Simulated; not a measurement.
# CS₂ (SMILES S=C=S): one structure at several levels

How do the functionals fare away from a minimum? The structure is a frame of a short trajectory.

Program: an electronic-structure code, Gaussian basis. Level of theory: single points in def2-TZVPP. These are calculated values, not measurements.

Cores are frozen in the correlated methods.

## Step 1: The starting structure

SMILES `S=C=S`, 3 atoms, charge 0, spin multiplicity 1.

Atoms are counted from 1 here; the program's logs count them from 0.

Bond lengths: S1–C2 1.547 Å, C2–S3 1.564 Å. Angles: S1–C2–S3 176.6°.

Geometry (Å):

```mol
CS2
  3D, bonds by distance, orders not assigned

  3  2  0  0  0  0  0  0  0  0999 V2000
    1.3596   -0.1512    0.7362 S   0  0
    0.0165   -0.0290   -0.0215 C   0  0
   -1.3658    0.1621   -0.7282 S   0  0
  1  2  8  0
  2  3  8  0
M  END
```

## Step 2: PBE-D4/def2-TZVPP

File run/in.yaml:

```yaml
crystal:
  periodic: [false, false, false]
  atoms:
    - {symbol: S, position_ang: [1.359598, -0.151218, 0.736206]}
    - {symbol: C, position_ang: [0.016465, -0.028977, -0.021460]}
    - {symbol: S, position_ang: [-1.365767, 0.162064, -0.728166]}
basis:
  gaussian: {orbitals: def2-TZVPP}
hamiltonian: {xc: pbe, dispersion: d4}
output: {forces: true}
```

Run with:

```
$ dft run in.yaml --threads 2 --pin off --events-out ev --progress --plain --max-ram 3481MiB
```

## Step 3: r2SCAN-D4/def2-TZVPP

Edit run/in.yaml of step 2 so:

```diff
@@ -8,3 +8,3 @@
   gaussian: {orbitals: def2-TZVPP}
-hamiltonian: {xc: pbe, dispersion: d4}
+hamiltonian: {xc: r2scan, dispersion: d4}
 output: {forces: true}
```

## Step 4: PBE0-D4/def2-TZVPP

Edit run/in.yaml of step 3 so:

```diff
@@ -8,3 +8,3 @@
   gaussian: {orbitals: def2-TZVPP}
-hamiltonian: {xc: r2scan, dispersion: d4}
-output: {forces: true}
+hamiltonian: {xc: pbe0, dispersion: d4}
+output: {forces: true, orbitals: {seedname: orbitals}}
```

## Step 5: wB97M-V/def2-TZVPP

Edit run/in.yaml of step 4 so:

```diff
@@ -8,3 +8,3 @@
   gaussian: {orbitals: def2-TZVPP}
-hamiltonian: {xc: pbe0, dispersion: d4}
-output: {forces: true, orbitals: {seedname: orbitals}}
+hamiltonian: {xc: {name: wB97M-V}}
+output: {forces: true}
```

## Step 6: CCSD(T)/def2-TZVPP

Edit run/in.yaml of step 5 so:

```diff
@@ -8,3 +8,3 @@
   gaussian: {orbitals: def2-TZVPP}
-hamiltonian: {xc: {name: wB97M-V}}
+correlation: {method: ccsd_t}
 output: {forces: true}
```

(Steps that only read results are left out.)

**Question.** What will these runs give? Wanted: energy less free atoms, CCSD(T)/def2-TZVPP; RMS force component; RMS force error; HOMO and LUMO, PBE0-D4; T1 diagnostic.

The runs gave:

| quantity | value |
| --- | --- |
| energy less free atoms, CCSD(T)/def2-TZVPP | -1117.9 kJ/mol |
| RMS force component | 0.352 to 0.389 eV/Å over the methods |
| RMS force error | PBE-D4 0.037, r2SCAN-D4 0.193, PBE0-D4 0.304, wB97M-V 0.324 eV/Å |
| HOMO and LUMO, PBE0-D4 | -7.83 and -2.01 eV |
| T1 diagnostic | 0.020 |

**Reading.** Against CCSD(T) the functionals' energies less atoms differ by -152.9 to -58.8 kJ/mol, PBE-D4 by -152.9 kJ/mol. CCSD(T) in triple zeta still lacks some correlation energy of the bonds, so part of these gaps is its own basis error and they don't rank the functionals. On forces the order runs from PBE-D4 to wB97M-V. Frozen-core CCSD(T) forces in triple zeta carry basis errors of their own, and this is one geometry, so small gaps rank nothing.

**Sources of the measured values.**

Electron diffraction from laser-aligned molecules in a helium-seeded jet, at a rotational temperature near 30 K, gives a C–S distance of $1.53 \pm 0.03$ Å and an S–S distance of $3.11 \pm 0.03$ Å, consistent with the electronic ground state [1]. Twice the first equals the second within the errors, as a linear molecule requires.

Infrared spectroscopy places the antisymmetric stretch of $^{13}\mathrm{CS_2}$, formed in an irradiated ice of $^{13}\mathrm{C}^{18}\mathrm{O}$ and $\mathrm{CS_2}$ at 7 K, at $1468\ \mathrm{cm^{-1}}$ [2]. The heavier carbon alone lowers this mode by roughly $50\ \mathrm{cm^{-1}}$.

Ultraviolet absorption of jet-cooled vapour, quoted from earlier work, gives $392\ \mathrm{cm^{-1}}$ for the symmetric stretch and $426\ \mathrm{cm^{-1}}$ for the bend of the bent excited state $^1B_2(^1\Sigma_u^+)$ [3]. Quantum beats in time-resolved photoelectron imaging give level spacings of $386 \pm 17$ and $424 \pm 17\ \mathrm{cm^{-1}}$ for the same modes [3], in agreement with absorption. An earlier two-photon study put the antisymmetric stretch of this state at $1567\ \mathrm{cm^{-1}}$ [3]. This value needs caution: the same band was not observed in one-photon absorption, and it exceeds the ground-state value although excitation weakens the bonds.

Hard X-ray photoelectron spectroscopy of the gas reaches states with two 1s holes on one atom and an electron promoted to an empty orbital. Relative to the neutral ground state, a peak at about $639.0 \pm 0.7$ eV is essentially C $1s^{-2}(7\sigma_g^*)$, and one at about $5148.0 \pm 0.7$ eV is assigned to S $1s^{-2}(5\pi^*)$, though it may comprise two states [4]. For the sulphur state, relativity raises the energy by far more than the quoted uncertainty.

Sources

[1] "Imaging of Alignment, Deformation and Dissociation of CS2 Molecules using Ultrafast Electron Diffraction" (2014, arXiv:1410.6429)
[2] "Ice origins of OCS and chemistry of CS2-bearing ice mantles" (2024, arXiv:2410.07736)
[3] "Excited-State Dynamics of CS2 Studied by Photoelectron Imaging with a Time Resolution of 22 fs" (2011, doi:10.1002/asia.201100458)
[4] "Cationic double K-hole pre-edge states of CS2 and SF6" (2017, doi:10.1038/s41598-017-13607-6)

Timing: 5 timed runs behind this (inputs of 3 atoms) needed 1.4 to 23 s of wall time each (median 2.4 s), on 2 threads (processor not recorded). The program was a development build.
